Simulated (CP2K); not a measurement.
# C4H5N (pyrrole): PBE0/TZV2P-MOLOPT-PBE0-GTH (core potential)

What is the energy change on altering one bond length of C4H5N (pyrrole) at PBE0/TZV2P-MOLOPT-PBE0-GTH (core potential)? 

The results are computed with CP2K 2026.2.

1 further run of the same task is left out (it didn't finish).

**Experimental background.**

Electron energy loss spectroscopy of the gas, at a resolution of 18 meV, places the N-H stretch $\nu_1$, the stiffest mode, at 437 meV and the N-H out-of-plane bend $\nu_{16}$, the softest, at 59 meV [2]. The C-H out-of-plane bends $\nu_{11}$, $\nu_{13}$ and $\nu_{14}$ form a group centred near 89 meV [2], a value for the unresolved group and not for a separately resolved mode. The stretch is an anharmonic fundamental, and a harmonic calculation should come out higher by roughly 20 meV.

Excitation curves of the vibrations in the same experiment show temporary anion resonances centred at about 2.45 eV, assigned to $\pi_1^*(b_1)$, and 3.5 eV, assigned to $\pi_2^*(a_2)$ [2]. These are electron attachment energies above the vacuum level; they lie in the continuum and are not to be equated with virtual orbital energies.

The positron binding energy is $165 \pm 10$ meV, from energy-resolved annihilation in the gas, where binding shifts the C-H stretch resonance down to a peak near 0.2 eV [1]. Significant annihilation also occurs over a broad range without fundamental modes, which makes the fit less certain [1].

Sources

[1] "Positron annihilation and binding in aromatic and other ring molecules" (2023, arXiv:2312.02779)
[2] "Coupling of distant parts of pyrrole molecule through virtual and resonant states" (2022, arXiv:2208.13539)

This is context; the session makes no direct comparison.

**1. Starting point**

C4H5N has 10 atoms, charge 0, and is taken as a singlet. As SMILES, `c1cc[nH]c1`. The shape is that of a PBE0-D4/def2-TZVP optimisation.

Bond lengths: C1–C2 1.417 Å, C2–C3 1.371 Å, C3–N4 1.363 Å, C1–C5 1.371 Å, N4–C5 1.363 Å, C1–H6 1.079 Å, C2–H7 1.079 Å, C3–H8 1.078 Å, N4–H9 1.003 Å, C5–H10 1.078 Å. Some angles: C1–C2–C3 107.3°, C2–C1–C5 107.3°, C2–C3–N4 107.7°, C3–N4–C5 110.0°, C1–C5–N4 107.7°, C1–C2–H7 126.9°, C3–C2–H7 125.7°, C2–C1–H6 126.9°, C5–C1–H6 125.7°, C2–C3–H8 131.0°.

**2. A single-point energy at PBE0/TZV2P-MOLOPT-PBE0-GTH (core potential)**

Input file gas.inp:

```
&FORCE_EVAL
    METHOD QUICKSTEP
    &DFT
        BASIS_SET_FILE_NAME BASIS_MOLOPT_UZH
        BASIS_SET_FILE_NAME BASIS_ADMM_UZH
        POTENTIAL_FILE_NAME POTENTIAL_UZH
        CHARGE 0
        MULTIPLICITY 1
        &QS
            METHOD GPW
            EPS_DEFAULT 1.0E-10
        &END QS
        &MGRID
            CUTOFF 400
            REL_CUTOFF 50
            NGRIDS 4
        &END MGRID
        &POISSON
            PERIODIC NONE
            POISSON_SOLVER MULTIPOLE
        &END POISSON
        &SCF
            SCF_GUESS ATOMIC
            EPS_SCF 1.0E-06
            MAX_SCF 30
            &OT ON
                MINIMIZER DIIS
                PRECONDITIONER FULL_ALL
            &END OT
            &OUTER_SCF
                EPS_SCF 1.0E-06
                MAX_SCF 5
            &END OUTER_SCF
        &END SCF
        &XC
            &XC_FUNCTIONAL
                &PBE
                    SCALE_X 0.75
                    SCALE_C 1.0
                &END PBE
            &END XC_FUNCTIONAL
            &HF
                FRACTION 0.25
                &SCREENING
                    EPS_SCHWARZ 1.0E-09
                    SCREEN_ON_INITIAL_P F
                &END SCREENING
                &INTERACTION_POTENTIAL
                    POTENTIAL_TYPE COULOMB
                &END INTERACTION_POTENTIAL
                &MEMORY
                    MAX_MEMORY 1050
                &END MEMORY
            &END HF
        &END XC
        &AUXILIARY_DENSITY_MATRIX_METHOD
            ADMM_TYPE ADMMS
            EXCH_CORRECTION_FUNC PBEX
        &END AUXILIARY_DENSITY_MATRIX_METHOD
        &PRINT
            &MOMENTS
                PERIODIC F
                REFERENCE COM
                MAX_MOMENT 1
            &END MOMENTS
            &MO_CUBES
                NLUMO 5
                NHOMO -1
                WRITE_CUBE F
            &END MO_CUBES
            &HIRSHFELD OFF
            &END HIRSHFELD
        &END PRINT
    &END DFT
    &SUBSYS
        &CELL
            ABC [angstrom] 9.7 10.9 10.6
            PERIODIC NONE
        &END CELL
        &COORD
            C      0.384600     0.594100    -0.956400
            C      0.750200    -0.724400    -0.589800
            C      0.090300    -1.022300     0.574600
            N     -0.655400     0.066100     0.918400
            C     -0.486100     1.056300    -0.003400
            H      0.721300     1.143400    -1.821400
            H      1.421500    -1.381800    -1.119400
            H      0.092400    -1.914300     1.179700
            H     -1.241900     0.129000     1.729700
            H     -0.993800     2.002600     0.090700
        &END COORD
        &TOPOLOGY
            &CENTER_COORDINATES
            &END CENTER_COORDINATES
        &END TOPOLOGY
        &KIND C
            BASIS_SET ORB TZV2P-MOLOPT-PBE0-GTH-q4
            BASIS_SET AUX_FIT admm-tzp-q4
            POTENTIAL GTH-PBE0-q4
        &END KIND
        &KIND N
            BASIS_SET ORB TZV2P-MOLOPT-PBE0-GTH-q5
            BASIS_SET AUX_FIT admm-tzp-q5
            POTENTIAL GTH-PBE0-q5
        &END KIND
        &KIND H
            BASIS_SET ORB TZV2P-MOLOPT-PBE0-GTH-q1
            BASIS_SET AUX_FIT admm-tzp-q1
            POTENTIAL GTH-PBE0-q1
        &END KIND
    &END SUBSYS
&END FORCE_EVAL

&GLOBAL
    PROJECT_NAME gas
    RUN_TYPE ENERGY
    PRINT_LEVEL MEDIUM
&END GLOBAL
```

Command:

```sh
$ OMP_NUM_THREADS=1 cp2k.psmp -i gas.inp > gas.out 2>&1
```

The log of the run (excerpt; [...] marks lines left out):

```text
CP2K| version string:                                       CP2K version 2026.2
[...]
 GLOBAL| Method name                                                        CP2K
[...]
 GLOBAL| Run type                                                         ENERGY
[...]
 DFT| Spin restricted Kohn-Sham (RKS) calculation                            RKS
 DFT| Multiplicity                                                             1
[...]
 DFT| Charge                                                                   0
[...]
 FUNCTIONAL| PBE:
 QS| Method:                                                                 GPW
[...]
 QS| Density cutoff [a.u.]:                                                200.0
[...]
 QS| Relative density cutoff [a.u.]:                                        25.0
[...]
                             - Atoms:                                         10
[...]
                             - Spherical basis functions:                    215
[...]
 Number of electrons:                                                         26
[...]
     1 OT DIIS     0.15E+00    3.1     0.15641756       -30.3191355869 -3.03E+01
[...]
     7 OT DIIS     0.15E+00    1.5     0.00000098       -35.6538473025 -2.00E-09
  *** SCF run converged in     7 steps ***
[...]
  Overlap energy of the core charge distribution:               0.00000320541783
  Self energy of the core charge distribution:                -84.93916045901430
  Core Hamiltonian energy:                                     26.53537557825797
  Hartree energy:                                              34.05515884567346
  Exchange-correlation energy:                                 -8.72028557455140
  Hartree-Fock Exchange energy:                                -2.58493889827818
  Total energy:                                               -35.65384730249463
[...]
                     Mulliken Population Analysis
 #  Atom  Element  Kind  Atomic population                           Net charge
       1     C        1          4.127377                             -0.127377
       2     C        1          4.126929                             -0.126929
       3     C        1          4.033034                             -0.033034
       4     N        2          5.007229                             -0.007229
       5     C        1          4.032609                             -0.032609
       6     H        3          0.943973                              0.056027
       7     H        3          0.943934                              0.056066
       8     H        3          0.943348                              0.056652
       9     H        3          0.898221                              0.101779
      10     H        3          0.943347                              0.056653
 # Total charge                             26.000000                  0.000000
[...]
  Dipole moment [Debye]
    X= -0.1123358E+01 Y=  0.1193363E+00 Z=  0.1546607E+01  Total=      1.9152456
[...]
 WARNING : did not converge in ot_eigensolver
 number of iterations          299  exceeded maximum
 current gradient / target gradient   7.7831771635898347E-004  /    1.0000000000000001E-005
[...]
 HOMO - LUMO gap [eV] :    7.186409
 ENERGY| Total FORCE_EVAL ( QS ) energy [hartree]            -35.653847302494626
[...]
```

Run time: 59 s. Hardware: 1 thread of AMD EPYC 9R45 (Zen 5), shared host; peak memory 1.1 GiB.

**3. The distorted shape**

Input file molecule.inp:

```
&FORCE_EVAL
 METHOD QS
 &DFT
  BASIS_SET_FILE_NAME BASIS_MOLOPT_UZH
  BASIS_SET_FILE_NAME BASIS_ADMM_UZH
  POTENTIAL_FILE_NAME POTENTIAL_UZH
  CHARGE 0
  MULTIPLICITY 1
  ! Quickstep
  &QS
   METHOD GPW
   EPS_DEFAULT 1.0E-10
  &END
  ! plane-wave cutoff in Ry
  &MGRID
   CUTOFF 400
   REL_CUTOFF 50
   NGRIDS 4
  &END
  &POISSON
   PERIODIC NONE
   POISSON_SOLVER MULTIPOLE
  &END
  &SCF
   SCF_GUESS ATOMIC
   EPS_SCF 1.0E-06
   MAX_SCF 100
   ADDED_MOS 10
   &DIAGONALIZATION
    ALGORITHM STANDARD
   &END
   &MIXING
    METHOD DIRECT_P_MIXING
    ALPHA 0.4
   &END
  &END
  &XC
   &XC_FUNCTIONAL
    &PBE
     SCALE_X 0.75
     SCALE_C 1.0
    &END
   &END
   &HF
    FRACTION 0.25
    &SCREENING
     EPS_SCHWARZ 1.0E-09
     SCREEN_ON_INITIAL_P F
    &END
    &INTERACTION_POTENTIAL
     POTENTIAL_TYPE COULOMB
    &END
    &MEMORY
     MAX_MEMORY 1050
    &END
   &END
  &END
  &AUXILIARY_DENSITY_MATRIX_METHOD
   ADMM_TYPE ADMMS
   EXCH_CORRECTION_FUNC PBEX
  &END
  ! extra output
  &PRINT
   &MOMENTS
    PERIODIC F
    REFERENCE COM
    MAX_MOMENT 1
   &END
   &MO ON
    ENERGIES T
    OCCUPATION_NUMBERS T
    NDIGITS 6
    &EACH
     QS_SCF 0
    &END
    ADD_LAST NUMERIC
   &END
   &HIRSHFELD OFF
   &END
  &END
 &END
 ! structure
 &SUBSYS
  &CELL
   ABC [angstrom] 9.7 10.9 11.6
   PERIODIC NONE
  &END
  &COORD
   C     -0.019451    -0.065079     0.081629
   C      0.346149    -1.383579     0.448229
   C     -0.313751    -1.681479     1.612629
   N     -1.059451    -0.593079     1.956429
   C     -0.890151     0.397121     1.034629
   H      0.721300     1.143400    -1.821400
   H      1.017449    -2.040979    -0.081371
   H     -0.311651    -2.573479     2.217729
   H     -1.645951    -0.530179     2.767729
   H     -1.397851     1.343421     1.128729
  &END
  &TOPOLOGY
   &CENTER_COORDINATES
   &END
  &END
  &KIND C
   BASIS_SET ORB TZV2P-MOLOPT-PBE0-GTH-q4
   BASIS_SET AUX_FIT admm-tzp-q4
   POTENTIAL GTH-PBE0-q4
  &END
  &KIND N
   BASIS_SET ORB TZV2P-MOLOPT-PBE0-GTH-q5
   BASIS_SET AUX_FIT admm-tzp-q5
   POTENTIAL GTH-PBE0-q5
  &END
  &KIND H
   BASIS_SET ORB TZV2P-MOLOPT-PBE0-GTH-q1
   BASIS_SET AUX_FIT admm-tzp-q1
   POTENTIAL GTH-PBE0-q1
  &END
 &END
&END
&GLOBAL
 PROJECT molecule
 RUN_TYPE ENERGY
 PRINT_LEVEL MEDIUM
&END
```

Command:

```sh
$ OMP_NUM_THREADS=1 cp2k.psmp -i molecule.inp > molecule.out 2>&1
```

The log of the run (excerpt; [...] marks lines left out):

```text
CP2K| version string:                                       CP2K version 2026.2
[...]
 GLOBAL| Method name                                                        CP2K
[...]
 GLOBAL| Run type                                                         ENERGY
[...]
 DFT| Spin restricted Kohn-Sham (RKS) calculation                            RKS
 DFT| Multiplicity                                                             1
[...]
 DFT| Charge                                                                   0
[...]
 FUNCTIONAL| PBE:
 QS| Method:                                                                 GPW
[...]
 QS| Density cutoff [a.u.]:                                                200.0
[...]
 QS| Relative density cutoff [a.u.]:                                        25.0
[...]
                             - Atoms:                                         10
[...]
                             - Spherical basis functions:                    215
[...]
 Number of electrons:                                                         26
[...]
     1 P_Mix/Diag. 0.40E+00    3.4     3.80381227       -30.1522279864 -3.02E+01
[...]
    21 DIIS/Diag.  0.35E-06    1.8     0.00000067       -35.4552358578 -1.19E-12
  *** SCF run converged in    21 steps ***
[...]
  Overlap energy of the core charge distribution:               0.00000272608234
  Self energy of the core charge distribution:                -84.93916045901430
  Core Hamiltonian energy:                                     26.11799161639032
  Hartree energy:                                              34.44521361787690
  Exchange-correlation energy:                                 -8.55987484936881
  Hartree-Fock Exchange energy:                                -2.51940850978944
  Total energy:                                               -35.45523585782299
[...]
  Dipole moment [Debye]
    X= -0.1457658E+01 Y= -0.5008483E+00 Z=  0.2437958E+01  Total=      2.8843122
 ENERGY| Total FORCE_EVAL ( QS ) energy [hartree]            -35.455235857822991
[...]
```

It took 44 s on 1 thread of AMD EPYC 9R45 (Zen 5), shared host; peak memory 1.2 GiB.

**4. Outcome**

Level: PBE0/TZV2P-MOLOPT-PBE0-GTH (core potential).

```
                                                         quantity         value
                                        first shape: total energy  -35.65385 Eh
                                       first shape: dipole moment        1.92 D
                                         first shape: HOMO energy      -6.12 eV
                                         first shape: LUMO energy       1.06 eV
                                       first shape: HOMO–LUMO gap       7.19 eV
                                    distorted shape: total energy  -35.45524 Eh
                                   distorted shape: dipole moment        2.88 D
                                     distorted shape: HOMO energy      -6.45 eV
                                     distorted shape: LUMO energy      -3.16 eV
                                   distorted shape: HOMO–LUMO gap       3.29 eV
energy change with the C1–H6 bond stretched from 1.079 to 2.373 Å      5.404 eV
```

In words: One bond (distorted shape) is far stretched, which a spin-restricted single reference describes badly; a broken-symmetry solution may lie lower. With the C1–H6 bond stretched from 1.079 to 2.373 Å the energy rises by 5.40 eV (521 kJ/mol). A restricted reference can't describe the breaking bond well at this length.
